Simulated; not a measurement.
Formation enthalpy of some layered and molecular crystals

Method: r²SCAN-D4 in the unnamed code (PAW). References are measured values at room or unstated temperature, uncorrected unless marked, so that the deviations hold thermal and zero-point effects besides the level's error.

Values in eV/atom.

| solid | reference | r²SCAN-D4 | deviation (eV/atom) |
|---|---|---|---|
| 1T (CdI2-type) MgI2 | -1.268 | -1.242 | +0.026 |
| 1T (CdI2-type) ZrS2 | -1.96 | -1.809 | +0.151 |
| tetradymite Bi2Te3 | -0.163 | -0.273 | -0.110 |
| KHCO3 (P2₁/c, No. 14) | -1.664 | -1.646 | +0.018 |
| PbSeO4 (P2₁/c, No. 14) | -1.052 | -1.088 | -0.036 |
| 1T (CdI2-type) SnSe2 | -0.43 | -0.471 | -0.041 |
| litharge PbO | -1.137 | -1.272 | -0.135 |
| tetradymite Bi2Se3 | -0.291 | -0.440 | -0.149 |

Over these 8 solids the mean deviation is -0.035 eV/atom, the mean absolute deviation 0.083 eV/atom (median 0.075 eV/atom), and the worst case 1T (CdI2-type) ZrS2 at +0.151 eV/atom; the value is too low in 5 of 8 cases.

Spin–orbit coupling is left out, also for the solids with elements from indium on (1T (CdI2-type) MgI2, tetradymite Bi2Te3, PbSeO4, 1T (CdI2-type) SnSe2, litharge PbO, tetradymite Bi2Se3); its size isn't shown.

Formation is from the elements' reference phases, gases as molecules.

Differences are worked out from the printed values.

The solid named is at each level's own relaxed cell; a reference phase can be a single point on another level's cell. Caveats: the relaxation could not lower the start's symmetry, so the cell can be a saddle point above a distorted one (KHCO3); at r²SCAN-D4 an interatomic distance lies near a switch of the dispersion term, which can move the relaxed cell (MgI2). The unnamed code's density-functional and Hartree–Fock values are scalar-relativistic unless marked +SOC, with PAW data made under PBE.

Not in this set, of the layered and molecular crystals with a reference value in our tables and a result at some level: 14 for no value at r²SCAN-D4 (not run, a failed fit, an unstable or unbound cell, or a value held back for tests); 2 for a reference of another kind, counted apart; 2 for a run that failed a test (r²SCAN-D4); 1 for a doubt noted on the run at r²SCAN-D4; 1 for sources at odds. These can be a level's best or worst cases. At least 3 more with a reference value are held back for tests. Solids without a released value at any level aren't counted. Sums of energies from LAMMPS, tight-binding programs and other DFT programs aren't taken.

References as tabulated in Wang et al. (2021), doi:10.1038/s41598-021-94550-5; Zhang et al. (2018), doi:10.1038/s41524-018-0065-z; the CRC Handbook; Friedrich et al. (2018), arXiv:1811.08952.

The unnamed code is an electronic-structure program.
